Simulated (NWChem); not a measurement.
**NOF (nitrosyl fluoride): M06-2X/def2-TZVPP**

What is the vertical ionisation energy of NOF (nitrosyl fluoride) at M06-2X/def2-TZVPP? 

The calculation is run with NWChem 7.3.0.

3 further runs of the same task are left out: 3 set aside as unsound or not needed. Runs told in other sessions of the task aren't counted.

**What was measured.**

From NIST CCCBDB; in doubt, as an older value, an estimate or one at odds with other calculations, for the gas: dipole moment 1.81 D.

How close the calculation comes is told below.

## 1. The molecule

The species is NOF (3 atoms), meant as a singlet with charge 0. SMILES: `O=NF`. The shape is that of a PBE0-D4/def2-TZVP optimisation.

Bond lengths: O1–N2 1.127 Å, N2–F3 1.483 Å. Angles: O1–N2–F3 110.4°.

## 2. Energy and gradient at M06-2X/def2-TZVPP

File run.py:

```python
from ase import Atoms
from ase.calculators.nwchem import NWChem

atoms = Atoms(['O', 'N', 'F'], positions=[
    [0.868350, 0.242970, 0.504740],
    [0.148930, -0.482540, 0.029910],
    [-1.017290, 0.239580, -0.534650],
])

calc = NWChem(
    label='run',
    theory='dft',
    memory='2200 mb',
    basis='def2-TZVPP',
    basispar='spherical bse',
    dft={'xc': 'm06-2x', 'mult': '1', 'grid': 'fine', 'convergence': 'energy 1e-08', 'iterations': '100', 'mulliken': None},
)
atoms.calc = calc

forces = atoms.get_forces()
print("Total energy (eV):", round(atoms.get_potential_energy(), 6))
print("forces (eV/A):")
for s, f in zip(atoms.symbols, forces):
    print(f"{s:2s} {f[0]:10.5f} {f[1]:10.5f} {f[2]:10.5f}")
print("dipole (e A):", atoms.get_dipole_moment().round(4))
```

The run is started by

```console
$ export ASE_NWCHEM_COMMAND="nwchem PREFIX.nwi > PREFIX.nwo"
$ python run.py
```

What it wrote:

```text
Total energy (eV): -6251.060371
forces (eV/A):
O    -0.35384   -0.18203   -0.21464
N     0.04818    0.26369    0.05502
F     0.30565   -0.08161    0.15961
dipole (e A): [ 0.2677 -0.1007  0.1366]
```

The calculator wrote run.nwi:

```
title "run"

permanent_dir run

scratch_dir run

start run

geometry units angstrom nocenter noautosym noautoz
  O  8.6834999999999996e-01 2.4296999999999999e-01 5.0473999999999997e-01
  N  1.4893000000000001e-01 -4.8254000000000002e-01 2.9909999999999999e-02
  F  -1.0172900000000000e+00 2.3957999999999999e-01 -5.3464999999999996e-01
end

memory 2200 mb

basis spherical bse noprint
   * library def2-TZVPP
end

dft
  xc m06-2x
  mult 1
  grid fine
  convergence energy 1e-08
  iterations 100
  mulliken
end

task dft gradient
```

run.nwo:

```text
Northwest Computational Chemistry Package (NWChem) 7.3.0
             --------------------------------------------------------

           Job information
           ---------------

    nwchem branch   = 7.3.0
    use scalapack   = T
    input           = run.nwi
    prefix          = run.
    data base       = run/run.db
    status          = startup
    nproc           =        1

           Memory information
           ------------------

    heap     =     72089594 doubles =      550.0 Mbytes
    stack    =     72089599 doubles =      550.0 Mbytes
    global   =    144179200 doubles =     1100.0 Mbytes (distinct from heap & stack)
    total    =    288358393 doubles =     2200.0 Mbytes
    verify   = yes
    hardfail = no

           Directory information
           ---------------------

  0 permanent = run
  0 scratch   = run

                                NWChem Input Module
                                -------------------

                                        run
                                        ---

 Scaling coordinates for geometry "geometry" by  1.889725989
 (inverse scale =  0.529177249)

                             Geometry "geometry" -> ""
                             -------------------------

 Output coordinates in angstroms (scale by  1.889725989 to convert to a.u.)

  No.       Tag          Charge          X              Y              Z
 ---- ---------------- ---------- -------------- -------------- --------------
    1 O                    8.0000     0.86835000     0.24297000     0.50474000
    2 N                    7.0000     0.14893000    -0.48254000     0.02991000
    3 F                    9.0000    -1.01729000     0.23958000    -0.53465000

      Atomic Mass
      -----------

      O                 15.994910
      N                 14.003070
      F                 18.998400

 Effective nuclear repulsion energy (a.u.)      66.4729265098

[... 39 lines left out ...]
  convergence criterion.
[... 17 lines left out ...]
          Convergence on energy requested:  1.00D-08
[... 1 line left out ...]
          Convergence on gradient requested:  5.00D-04
[... 22 lines left out ...]
          Convergence Information
[... 2 lines left out ...]
          total energy or number of iterations.
[... 27 lines left out ...]
 1-e energy   =    -448.361641
[... 25 lines left out ...]
   convergence    iter        energy       DeltaE   RMS-Dens  Diis-err    time
[... 15 lines left out ...]
      One electron energy =     -448.003354643600
[... 1 line left out ...]
    Exchange-Corr. energy =      -25.710706300351
[... 6 lines left out ...]
                       DFT Final Molecular Orbital Analysis
[... 712 lines left out ...]
          Convergence on density requested:  1.00D-05
[... 21 lines left out ...]
          Spatial weights used:  Erf1
[... 1 line left out ...]
          Convergence Information
          -----------------------
          Convergence aids based upon iterative change in
          total energy or number of iterations.
          Levelshifting, if invoked, occurs when the
          HOMO/LUMO gap drops below (HL_TOL):  1.00D-02
          DIIS, if invoked, will attempt to extrapolate
          using up to (NFOCK): 10 stored Fock matrices.

                    Damping( 0%)  Levelshifting(0.5)       DIIS
                  --------------- ------------------- ---------------
          dE  on:    start            ASAP                start
          dE off:    2 iters        100 iters           100 iters

      Screening Tolerance Information
      -------------------------------
          Density screening/tol_rho:  1.00D-11
          AO Gaussian exp screening on grid/accAOfunc:  18
          CD Gaussian exp screening on grid/accCDfunc:  20
          XC Gaussian exp screening on grid/accXCfunc:  20
          Schwarz screening/accCoul:  1.00D-09

                            NWChem DFT Gradient Module
                            --------------------------

                                        run

  charge          =   0.00
  wavefunction    = closed shell

                         DFT ENERGY GRADIENTS

    atom               coordinates                        gradient
                 x          y          z           x          y          z
   1 O       1.640944   0.459147   0.953820    0.006881   0.003540   0.004174
   2 N       0.281437  -0.911868   0.056522   -0.000937  -0.005128  -0.001070
   3 F      -1.922399   0.452741  -1.010342   -0.005944   0.001587  -0.003104

                 ----------------------------------------
                 |  Time  |  1-e(secs)   |  2-e(secs)   |
                 ----------------------------------------
                 |  CPU   |       0.01   |       6.81   |
                 ----------------------------------------
                 |  WALL  |       0.01   |       6.81   |
                 ----------------------------------------

 Task  times  cpu:       25.5s     wall:       25.5s
 Total times  cpu:       25.5s     wall:       25.5s
```

Run time: 27 s. Hardware: 1 thread of Intel Xeon Platinum 8375C at 2.90GHz (Ice Lake), shared host; peak memory 0.12 GiB.

## 3. The doublet cation: the energy at UM06-2X/def2-TZVPP

File fno.nw:

```
START fno
TITLE "nitrosyl fluoride"
memory 2200 mb
charge 1
GEOMETRY noautosym nocenter noautoz
   O     0.868350    0.242970    0.504740
   N     0.148930   -0.482540    0.029910
   F    -1.017290    0.239580   -0.534650
END
BASIS "ao basis" spherical bse
   * library def2-TZVPP
END
DFT
   xc m06-2x
   mult 2
   grid fine
   convergence energy 1e-08
   iterations 100
   mulliken
   print medium
END
TASK dft energy
```

The run is started by

```console
$ nwchem fno.nw > fno.out
```

What it wrote:

```text
[...]
          Wavefunction type:  spin polarized.
          No. of atoms     :     3
          No. of electrons :    23
[...]
          Charge           :     1
          Spin multiplicity:     2
[...]
          AO basis - number of functions:    93
[...]
              XC Information
              --------------
                       M06-2X Method XC Functional
                     Hartree-Fock (Exact) Exchange  0.540
                        M06-2X Exchange Functional  1.000
                      M06-2X Correlation Potential  1.000
[...]
 d= 0,ls=0.0,diis     1   -228.9495983904 -2.95D+02  8.59D-03  7.06D-01     2.7
[...]
 d= 0,ls=0.0,diis    17   -229.2395595839 -5.18D-09  2.73D-07  1.50D-10    38.3
[...]
         Total DFT energy =     -229.239559583896
      One electron energy =     -438.777963897987
           Coulomb energy =      168.327151630294
    Exchange-Corr. energy =      -25.261673825989
 Nuclear repulsion energy =       66.472926509786
[...]
      Total Density - Mulliken Population Analysis
     ---------------------------------------------
    Atom       Charge   Shell Charges
 -----------   ------   -------------------------------------------------------
    1 O    8     7.70   0.80  1.18  0.65  0.98  0.29  1.77  1.64  0.33  0.01  0.05  0.00
    2 N    7     6.42   0.82  1.15  0.67  0.86  0.17  1.28  1.17  0.14  0.02  0.12  0.01
    3 F    9     8.89   0.78  1.20  0.65  1.01  0.34  2.17  2.03  0.71  0.00  0.01  0.00
[...]
      <S2> =      0.7724 (Exact =     0.7500)
[...]
```

Wall time 39 s (1 thread of Intel Xeon Platinum 8375C at 2.90GHz (Ice Lake), shared host); peak memory 0.11 GiB.

## 4. What came out

Level: M06-2X/def2-TZVPP.

```
                                          quantity          value
                         singlet NOF: total energy  -229.72223 Eh
                        singlet NOF: dipole moment         1.52 D
                          singlet NOF: HOMO energy      -11.39 eV
                          singlet NOF: LUMO energy       -1.89 eV
                        singlet NOF: HOMO–LUMO gap        9.51 eV
             singlet NOF: largest force on an atom     0.452 eV/Å
                      doublet cation: total energy  -229.23956 Eh
doublet cation: HOMO energy (highest over α and β)      -22.73 eV
 doublet cation: LUMO energy (lowest over α and β)      -15.00 eV
                              doublet cation: ⟨S²⟩          0.772
vertical ionisation energy (to the doublet cation)      13.134 eV
```

**Reading.** Removing an electron at fixed nuclei costs 13.13 eV (1267 kJ/mol). The largest force (singlet NOF) is 0.45 eV/Å: the shape isn't a stationary point for this species at this level. −ε(HOMO) before ionisation, 11.39 eV, is 1.74 eV below this ionisation energy. Mulliken charges (singlet NOF) run from -0.24 on F3 to +0.28 on N2. At M06-2X/def2-TZVPP: The measured dipole moment is 1.81 D (NIST CCCBDB; in doubt, as an older value, an estimate or one at odds with other calculations); the computed value is 0.29 D (16 %) too low.
